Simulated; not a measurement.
# PHS (singlet): correlated methods under varied settings at distance P1–S2 = 1.958 Å

What do other methods and options give for PHS (singlet) at this geometry, and how long do they take?

Program: an electronic-structure code, Gaussian basis. Level of theory: the settings change from run to run. These are calculated values, not measurements.

30 further runs of the same task are left out: 2 for a mislabelled method, 2 for a known fault of the program, 22 that didn't finish, 4 set aside as unsound or not needed.

## 1. The system

The geometry derives from a PBE0/def2-TZVP stationary point (not a proven minimum). One bond is set to the value named and the two fragments are kept rigid.

3 atoms, charge 0, spin multiplicity 1.

Atoms are counted from 1 here; the program's logs count them from 0.

Bond lengths: P1–S2 1.958 Å, S2–H3 1.372 Å. Angles: P1–S2–H3 106.9°.

## 2. HF/def2-SVPD

Input file in.yaml:

```yaml
crystal:
  periodic: [false, false, false]
  atoms:
    - {symbol: P, position_ang: [0.000000, 0.037619, 1.017124]}
    - {symbol: S, position_ang: [0.000000, -0.074487, -0.938131]}
    - {symbol: H, position_ang: [0.000000, 1.213601, -1.411786]}
basis:
  gaussian: {orbitals: def2-SVPD, fitting: {mean_field: def2-universal-jkfit}}
magnetization: {spin_polarized: true, initial_magnetization: 0}
hamiltonian: {xc: hf}
accuracy: high
scf: {lower_state_search: full}
output: {orbitals: {seedname: orbitals}}
```

Launch:

```sh
dft run in.yaml --threads 1 --pin off --events-out ev --progress --plain --max-ram 2393MiB
```

What it wrote:

```text
Functional definition: HF
  name "HF"
  cite "Fock, Z. Phys. 61, 126 (1930) doi:10.1007/BF01340294"
  parent pbe
  exchange = exact_x
  correlation = 0
274 factors; integrals over basis functions are off by at most 3.6e-1 eV
mean field evaluation 1: about -20096.9119 eV, gradient 6.8e0 eV
mean field evaluation 2: about -20097.3790 eV, gradient 2.2e0 eV
mean field evaluation 4: about -20097.4517 eV, gradient 2.7e-1 eV
mean field evaluation 8: about -20097.5913 eV, gradient 8.8e-1 eV
mean field evaluation 16: about -20097.4536 eV, gradient 9.4e-3 eV
mean field evaluation 32: about -20097.8849 eV, gradient 6.5e-1 eV
mean field evaluation 64: about -20097.4536 eV, gradient 6.7e-4 eV
mean field evaluation 96: about -20097.4330 eV, gradient 6.6e-1 eV
mean field -20098.02424752 eV, -738.5887681661 hartree, gradient 2.0e-8 eV, S^2 0.918396; 7 other end points of the search recorded, 0 dependent functions left out
reference -20098.02424752 eV, -738.5887681661 hartree; 16, 16 occupied and 43, 43 virtual orbitals, 274 factors
Total energy: -20098.02424752 eV, -738.5887681661 hartree
```

It took 0.93 s on 1 thread of Intel Xeon 6975P-C, shared host.

From the report: ⟨S²⟩ of the determinant 0.918 (pure singlet: 0.00). The determinant is far from a pure spin state, so its energy mixes those of several spin states (harmless only where they are near-degenerate, as at dissociation).

## 3. NEVPT2(4,8)/6-31G

Input file in.yaml:

```yaml
crystal:
  periodic: [false, false, false]
  atoms:
    - {symbol: P, position_ang: [0.000000, 0.037619, 1.017124]}
    - {symbol: S, position_ang: [0.000000, -0.074487, -0.938131]}
    - {symbol: H, position_ang: [0.000000, 1.213601, -1.411786]}
basis:
  gaussian: {orbitals: 6-31G}
correlation: {method: sc_nevpt2, electrons: outside_noble_gas, active_space: {window: {electrons: 4, orbitals: 8}}}
```

The command is unchanged.

What it wrote:

```text
Functional definition: HF
  name "HF"
  cite "Fock, Z. Phys. 61, 126 (1930) doi:10.1007/BF01340294"
  parent pbe
  exchange = exact_x
  correlation = 0
316 factors; integrals over basis functions are off by at most 3.0e-4 eV
mean field evaluation 1: about -20099.8405 eV, gradient 9.8e0 eV
mean field evaluation 2: about -20099.8449 eV, gradient 9.8e0 eV
mean field evaluation 4: about -20100.3691 eV, gradient 1.3e0 eV
mean field evaluation 8: about -20100.3857 eV, gradient 2.1e-2 eV
mean field evaluation 16: about -20099.5519 eV, gradient 3.5e0 eV
mean field -20100.38565499 eV, -738.6755482903 hartree, gradient 2.3e-6 eV, S^2 0.000000; 2 other end points of the search recorded, 0 dependent functions left out; unrestricted orbitals would lower it
reference -20100.38565499 eV, -738.6755482903 hartree; 16, 16 occupied and 12, 12 virtual orbitals, 316 factors
state -20101.42993166 eV, -738.7139247498 hartree
state -20101.42993166 eV, -738.7139247498 hartree; corrected -20103.16319812 eV, -738.7776211176 hartree
Total energy: -20103.16319812 eV, -738.7776211176 hartree
```

Run time: 1.2 s. Hardware: 1 thread of Intel Xeon 6975P-C, shared host.

From the report: 394 determinants; active occupations 1.97, 1.95, 0.05, 0.03, 0.00, 0.00, 0.00, 0.00.

## 4. CCSD(T) on RHF/cc-pVDZ

Input file in.yaml:

```yaml
crystal:
  periodic: [false, false, false]
  atoms:
    - {symbol: P, position_ang: [0.000000, 0.037619, 1.017124]}
    - {symbol: S, position_ang: [0.000000, -0.074487, -0.938131]}
    - {symbol: H, position_ang: [0.000000, 1.213601, -1.411786]}
basis:
  gaussian: {orbitals: cc-pVDZ}
magnetization: {spin_polarized: false}
correlation: {method: ccsd_t, electrons: outside_noble_gas}
scf: {omitted_lower_state_checks: [cluster_reference]}
output: {forces: true}
```

Same command.

What it wrote:

```text
Functional definition: HF
  name "HF"
  cite "Fock, Z. Phys. 61, 126 (1930) doi:10.1007/BF01340294"
  parent pbe
  exchange = exact_x
  correlation = 0
these checks for a lower state are left out or cut short: cluster_reference
430 factors; integrals over basis functions are off by at most 1.2e-3 eV
mean field evaluation 1: about -20103.1433 eV, gradient 9.8e0 eV
mean field evaluation 2: about -20103.1474 eV, gradient 9.8e0 eV
mean field evaluation 4: about -20103.6749 eV, gradient 1.4e0 eV
mean field evaluation 8: about -20103.6917 eV, gradient 9.7e-4 eV
mean field -20103.69169344 eV, -738.7970429623 hartree, gradient 2.5e-6 eV, S^2 0.000000; 0 other end points of the search recorded, 0 dependent functions left out; unrestricted orbitals would lower it
10 core orbitals not correlated: weight in the atoms' cores, before any rotation towards them, 1.000 or more for the frozen orbitals, at most 0.000 for the correlated occupied ones
reference -20103.69169344 eV, -738.7970429623 hartree; 6, 6 occupied and 25, 25 virtual orbitals, 430 factors
second order -6.33176533 eV of doubles, -0.00000000 eV of singles
cycle   1  -6.90227106 eV  change   -5.7e-1 eV  update   8.7e-2
cycle   2  -7.17208378 eV  change   -2.7e-1 eV  update   3.2e-2
cycle   3  -7.24157804 eV  change   -6.9e-2 eV  update   2.0e-2
cycle   4  -7.23929451 eV  change    2.3e-3 eV  update   8.5e-3
cycle   5  -7.23938667 eV  change   -9.2e-5 eV  update   3.2e-3
cycle   6  -7.23955949 eV  change   -1.7e-4 eV  update   1.2e-3
cycle   7  -7.23974156 eV  change   -1.8e-4 eV  update   5.4e-4
cycle   8  -7.23994157 eV  change   -2.0e-4 eV  update   3.0e-4
cycle   9  -7.23992705 eV  change    1.5e-5 eV  update   1.3e-4
cycle  10  -7.23993153 eV  change   -4.5e-6 eV  update   4.3e-5
cycle  11  -7.23994059 eV  change   -9.1e-6 eV  update   1.5e-5
cycle  12  -7.23993517 eV  change    5.4e-6 eV  update   5.9e-6
cycle  13  -7.23993304 eV  change    2.1e-6 eV  update   2.4e-6
cycle  14  -7.23993092 eV  change    2.1e-6 eV  update   9.1e-7
cycle  15  -7.23993094 eV  change   -2.0e-8 eV  update   3.1e-7
perturbative correction -0.26874155 eV, -0.0098760696 hartree
the calculation of the forces begins
mean field evaluation 16: about -20103.6917 eV, gradient 2.5e-6 eV
Total energy: -20111.20036593 eV, -739.0729815866 hartree
Atom 0 at     0.000000     0.037619     1.017124 Å, force    -0.000000     0.066138     1.397838 eV/Å
Atom 1 at     0.000000    -0.074487    -0.938131 Å, force    -0.000000    -0.358938    -1.268906 eV/Å
Atom 2 at     0.000000     1.213601    -1.411786 Å, force    -0.000000     0.292801    -0.128932 eV/Å
Dipole moment:     0.000000     0.169751    -0.237857 e Å
Checks for a lower state left out: cluster_reference
```

It took 0.63 s on 1 thread of Intel Xeon 6975P-C, shared host.

From the report: correlation -7.5087 eV; T1 0.024; largest double amplitude 0.09.

## 5. HF/def2-mTZVP

Input file in.yaml:

```yaml
crystal:
  periodic: [false, false, false]
  atoms:
    - {symbol: P, position_ang: [0.000000, 0.037619, 1.017124]}
    - {symbol: S, position_ang: [0.000000, -0.074487, -0.938131]}
    - {symbol: H, position_ang: [0.000000, 1.213601, -1.411786]}
basis:
  gaussian: {orbitals: def2-mTZVP}
magnetization: {spin_polarized: true, initial_magnetization: 0}
hamiltonian: {xc: hf}
output: {forces: true, orbitals: {seedname: orbitals}}
```

Launched as before.

What it wrote:

```text
Functional definition: HF
  name "HF"
  cite "Fock, Z. Phys. 61, 126 (1930) doi:10.1007/BF01340294"
  parent pbe
  exchange = exact_x
  correlation = 0
404 factors; integrals over basis functions are off by at most 9.2e-4 eV
mean field evaluation 1: about -20103.0952 eV, gradient 7.1e0 eV
mean field evaluation 2: about -20103.1002 eV, gradient 7.1e0 eV
mean field evaluation 4: about -20103.6648 eV, gradient 1.1e0 eV
mean field evaluation 8: about -20103.6836 eV, gradient 8.4e-4 eV
mean field evaluation 16: about -20104.2118 eV, gradient 4.9e-2 eV
mean field evaluation 32: about -20102.6406 eV, gradient 1.1e1 eV
mean field evaluation 64: about -20104.0832 eV, gradient 8.6e-2 eV
mean field -20104.21180158 eV, -738.8161565838 hartree, gradient 6.6e-6 eV, S^2 0.895942; 5 other end points of the search recorded, 0 dependent functions left out
the calculation of the forces begins
reference -20104.21180158 eV, -738.8161565838 hartree; 16, 16 occupied and 31, 31 virtual orbitals, 404 factors
Total energy: -20104.21180158 eV, -738.8161565838 hartree
Atom 0 at     0.000000     0.037619     1.017124 Å, force    -0.000000     0.320277     2.535225 eV/Å
Atom 1 at     0.000000    -0.074487    -0.938131 Å, force     0.000000     0.280964    -3.021831 eV/Å
Atom 2 at     0.000000     1.213601    -1.411786 Å, force    -0.000000    -0.601241     0.486606 eV/Å
Dipole moment:     0.000000     0.246616    -0.101286 e Å
```

It took 0.63 s on 1 thread of Intel Xeon 6975P-C, shared host.

From the report: ⟨S²⟩ of the determinant 0.896 (pure singlet: 0.00). The determinant is far from a pure spin state, so its energy mixes those of several spin states (harmless only where they are near-degenerate, as at dissociation).

## 6. CASSCF(6,5)/cc-pVDZ

Input file in.yaml:

```yaml
crystal:
  periodic: [false, false, false]
  atoms:
    - {symbol: P, position_ang: [0.000000, 0.037619, 1.017124]}
    - {symbol: S, position_ang: [0.000000, -0.074487, -0.938131]}
    - {symbol: H, position_ang: [0.000000, 1.213601, -1.411786]}
basis:
  gaussian: {orbitals: cc-pVDZ}
correlation: {active_space: {window: {electrons: 6, orbitals: 5}, states: [{multiplicity: 1, weights: [0.5, 1, 1]}, {multiplicity: 3, weights: [1]}]}}
```

The command is unchanged.

What it wrote:

```text
Functional definition: HF
  name "HF"
  cite "Fock, Z. Phys. 61, 126 (1930) doi:10.1007/BF01340294"
  parent pbe
  exchange = exact_x
  correlation = 0
777 factors; integrals over basis functions are off by at most 1.7e-7 eV
mean field evaluation 1: about -20103.1437 eV, gradient 9.8e0 eV
mean field evaluation 2: about -20103.1475 eV, gradient 9.8e0 eV
mean field evaluation 4: about -20103.6751 eV, gradient 1.4e0 eV
mean field evaluation 8: about -20103.6918 eV, gradient 9.7e-4 eV
mean field -20103.69176923 eV, -738.7970457476 hartree, gradient 2.2e-6 eV, S^2 0.000000; 0 other end points of the search recorded, 0 dependent functions left out
reference -20103.69176923 eV, -738.7970457476 hartree; 16, 16 occupied and 25, 25 virtual orbitals, 777 factors
state -20104.33176775 eV, -738.8205652593 hartree
state -20103.74929500 eV, -738.7991597804 hartree
state -20102.46375019 eV, -738.7519168803 hartree
state -20104.80737956 eV, -738.8380436710 hartree
2 active orbitals were swapped for others, from the solution at -20103.62649732 eV, -738.7946470492 hartree to that at -20103.76751675 eV, -738.7998294175 hartree; typed "places" are swapped only where nearly empty or full, and so, without "given_window_search", are "orbital_numbers", "shells" and a window whose orbitals a file names under [Active]
Total energy: -20103.76751675 eV, -738.7998294175 hartree
```

Wall time 1.5 s (1 thread of Intel Xeon 6975P-C, shared host).

From the report: 100 determinants; active occupations (of the averaged states) 1.99, 1.98, 1.14, 0.87, 0.02.

## 7. CCSDT on UHF/6-31G

Input file in.yaml:

```yaml
crystal:
  periodic: [false, false, false]
  atoms:
    - {symbol: P, position_ang: [0.000000, 0.037619, 1.017124]}
    - {symbol: S, position_ang: [0.000000, -0.074487, -0.938131]}
    - {symbol: H, position_ang: [0.000000, 1.213601, -1.411786]}
basis:
  gaussian: {orbitals: 6-31G}
magnetization: {spin_polarized: true, initial_magnetization: 0}
correlation: {method: ccsdt, electrons: all}
scf: {lower_state_search: light}
```

Launched as before.

What it wrote:

```text
Functional definition: HF
  name "HF"
  cite "Fock, Z. Phys. 61, 126 (1930) doi:10.1007/BF01340294"
  parent pbe
  exchange = exact_x
  correlation = 0
554 factors; integrals over basis functions are off by at most 1.1e-7 eV
mean field evaluation 1: about -20099.8408 eV, gradient 7.0e0 eV
mean field evaluation 2: about -20099.8449 eV, gradient 7.0e0 eV
mean field evaluation 4: about -20100.3693 eV, gradient 9.3e-1 eV
mean field evaluation 8: about -20100.3857 eV, gradient 1.2e-2 eV
mean field evaluation 16: about -20100.8330 eV, gradient 1.7e-2 eV
mean field evaluation 32: about -20100.3857 eV, gradient 1.2e-4 eV
mean field evaluation 64: about -20100.7165 eV, gradient 1.1e-6 eV
mean field evaluation 96: about -20100.6462 eV, gradient 2.4e0 eV
mean field evaluation 128: about -20100.8328 eV, gradient 2.9e-3 eV
mean field evaluation 160: about -20100.7517 eV, gradient 3.0e-1 eV
mean field evaluation 192: about -20100.7165 eV, gradient 1.9e-3 eV
mean field evaluation 224: about -20098.7490 eV, gradient 6.2e-3 eV
mean field evaluation 256: about -20100.3780 eV, gradient 3.1e-1 eV
mean field evaluation 288: about -20098.7490 eV, gradient 1.1e-3 eV
mean field evaluation 320: about -20096.8160 eV, gradient 2.1e-1 eV
mean field -20100.83281773 eV, -738.6919812177 hartree, gradient 1.1e-6 eV, S^2 0.871852; 12 other end points of the search recorded, 0 dependent functions left out
determinant -20100.83281773 eV, -738.6919812177 hartree, with singles and doubles -20103.92496716 eV, -738.8056156133 hartree
determinant -20100.71647744 eV, -738.6877057910 hartree, with singles and doubles -20103.76342088 eV, -738.7996788972 hartree
determinant -20100.83281773 eV, -738.6919812177 hartree, with singles and doubles -20103.94537123 eV, -738.8063654491 hartree
determinant -20100.71647744 eV, -738.6877057910 hartree, with singles and doubles -20103.85786670 eV, -738.8031497171 hartree
determinant -20100.38572845 eV, -738.6755509897 hartree, with singles and doubles -20103.78964114 eV, -738.8006424739 hartree
determinant -20098.74896597 eV, -738.6154010781 hartree, with singles and doubles -20101.77885697 eV, -738.7267475187 hartree
reference -20100.83281773 eV, -738.6919812177 hartree; 16, 16 occupied and 12, 12 virtual orbitals, 554 factors
second order -2.48542218 eV of doubles, -0.00000000 eV of singles
cycle   1  -2.78768939 eV  change   -3.0e-1 eV  update   8.2e-2
cycle   2  -3.01124265 eV  change   -2.2e-1 eV  update   4.2e-2
cycle   3  -3.14359837 eV  change   -1.3e-1 eV  update   3.3e-2
cycle   4  -3.17102046 eV  change   -2.7e-2 eV  update   2.1e-2
cycle   5  -3.18829632 eV  change   -1.7e-2 eV  update   1.2e-2
cycle   6  -3.20020813 eV  change   -1.2e-2 eV  update   9.4e-3
cycle   7  -3.20493931 eV  change   -4.7e-3 eV  update   8.0e-3
cycle   8  -3.20663911 eV  change   -1.7e-3 eV  update   7.7e-3
cycle   9  -3.20802587 eV  change   -1.4e-3 eV  update   7.7e-3
cycle  10  -3.20803402 eV  change   -8.1e-6 eV  update   7.7e-3
cycle  11  -3.19816291 eV  change    9.9e-3 eV  update   7.7e-3
cycle  12  -3.17803950 eV  change    2.0e-2 eV  update   7.6e-3
cycle  13  -3.17841279 eV  change   -3.7e-4 eV  update   7.5e-3
cycle  14  -2.97871612 eV  change    2.0e-1 eV  update   7.4e-3
cycle  15  -2.98069586 eV  change   -2.0e-3 eV  update   5.5e-2
cycle  16  -3.00031743 eV  change   -2.0e-2 eV  update   5.5e-2
cycle  17  -3.17365492 eV  change   -1.7e-1 eV  update   4.7e-2
cycle  18  -3.11971434 eV  change    5.4e-2 eV  update   1.1e-2
cycle  19  -3.09808883 eV  change    2.2e-2 eV  update   6.4e-3
cycle  20  -3.05067032 eV  change    4.7e-2 eV  update   3.7e-3
cycle  21  -3.07877459 eV  change   -2.8e-2 eV  update   1.2e-2
cycle  22  -3.07929989 eV  change   -5.3e-4 eV  update   1.8e-3
cycle  23  -3.07318867 eV  change    6.1e-3 eV  update   4.6e-4
cycle  24  -3.07717492 eV  change   -4.0e-3 eV  update   2.1e-3
cycle  25  -3.07828861 eV  change   -1.1e-3 eV  update   1.5e-4
cycle  26  -3.07755649 eV  change    7.3e-4 eV  update   3.0e-4
cycle  27  -3.07746242 eV  change    9.4e-5 eV  update   4.7e-5
cycle  28  -3.07758568 eV  change   -1.2e-4 eV  update   5.7e-5
cycle  29  -3.07758804 eV  change   -2.4e-6 eV  update   9.8e-6
cycle  30  -3.07758311 eV  change    4.9e-6 eV  update   5.0e-6
cycle  31  -3.07758194 eV  change    1.2e-6 eV  update   1.9e-6
the amplitudes ended above the screening CCSD energy; trying again from the screening CCSD amplitudes
cycle   1  -3.11255223 eV  change    1.3e-6 eV  update   4.1e-2
cycle   2  -3.18699419 eV  change   -7.4e-2 eV  update   2.3e-2
cycle   3  -3.19146498 eV  change   -4.5e-3 eV  update   1.1e-2
cycle   4  -3.20441767 eV  change   -1.3e-2 eV  update   9.1e-3
cycle   5  -3.21293956 eV  change   -8.5e-3 eV  update   8.2e-3
cycle   6  -3.21389723 eV  change   -9.6e-4 eV  update   7.9e-3
cycle   7  -3.20862782 eV  change    5.3e-3 eV  update   8.1e-3
cycle   8  -3.20442428 eV  change    4.2e-3 eV  update   8.3e-3
cycle   9  -3.21134283 eV  change   -6.9e-3 eV  update   8.4e-3
cycle  10  -3.21928216 eV  change   -7.9e-3 eV  update   8.9e-3
cycle  11  -3.28594491 eV  change   -6.7e-2 eV  update   8.7e-3
cycle  12  -3.30027918 eV  change   -1.4e-2 eV  update   1.4e-2
cycle  13  -3.32878741 eV  change   -2.9e-2 eV  update   5.4e-3
cycle  14  -3.33095375 eV  change   -2.2e-3 eV  update   9.7e-3
cycle  15  -3.34180698 eV  change   -1.1e-2 eV  update   7.8e-3
cycle  16  -3.34150121 eV  change    3.1e-4 eV  update   1.6e-3
cycle  17  -3.34166729 eV  change   -1.7e-4 eV  update   1.9e-3
cycle  18  -3.34329613 eV  change   -1.6e-3 eV  update   6.3e-4
cycle  19  -3.34267654 eV  change    6.2e-4 eV  update   3.1e-4
cycle  20  -3.34289888 eV  change   -2.2e-4 eV  update   1.1e-4
cycle  21  -3.34284245 eV  change    5.6e-5 eV  update   4.8e-5
cycle  22  -3.34282268 eV  change    2.0e-5 eV  update   2.4e-5
cycle  23  -3.34283855 eV  change   -1.6e-5 eV  update   1.3e-5
cycle  24  -3.34284367 eV  change   -5.1e-6 eV  update   7.8e-6
cycle  25  -3.34284429 eV  change   -6.2e-7 eV  update   2.1e-6
cycle  26  -3.34284590 eV  change   -1.6e-6 eV  update   1.4e-6
cycle  27  -3.34284617 eV  change   -2.7e-7 eV  update   7.5e-7
cycle  28  -3.34284562 eV  change    5.4e-7 eV  update   4.0e-7
another start ended 0.265 eV higher
WARN: the results are in doubt because among natural orbitals full CI differs from the method by +0.419 eV
Total energy: -20104.17566335 eV, -738.8148285286 hartree
In doubt: among natural orbitals full CI differs from the method by +0.419 eV
```

Run time: 48 s. Hardware: 1 thread of Intel Xeon 6975P-C, shared host; peak memory 0.33 GiB.

From the report: ⟨S²⟩ of the determinant 0.872 (pure singlet: 0.00); correlation -3.3428 eV; T1 0.060; largest double amplitude 0.94. The determinant is far from a pure spin state, so its energy mixes those of several spin states (harmless only where they are near-degenerate, as at dissociation). The program marks this result as in doubt; its last lines say why.

## 8. The runs in one table

 † marks a result that the program doubts.

```csv
level,correlated,functions,energy (eV),time
HF/def2-SVPD,,59,-20098.0242,0.93 s
"NEVPT2(4,8)/6-31G",outside noble gas,28,-20103.1632,1.2 s
CCSD(T) on RHF/cc-pVDZ,outside noble gas,41,-20111.2004,0.63 s
HF/def2-mTZVP,,47,-20104.2118,0.63 s
"CASSCF(6,5)/cc-pVDZ (mean of several states)",,41,-20103.7675,1.5 s
CCSDT on UHF/6-31G †,all,28,-20104.1757,48 s
```

## 9. Summary of results

```
quantity                           value
    runs                               6
quickest  CCSD(T) on RHF/cc-pVDZ, 0.63 s
 slowest      CCSDT on UHF/6-31G †, 48 s
```

In words: Total energies in different bases, with other cores or another treatment of relativity can't be set against each other. CCSDT on UHF/6-31G † took 75 times as long as CCSD(T) on RHF/cc-pVDZ; the jobs differ in more than the method.
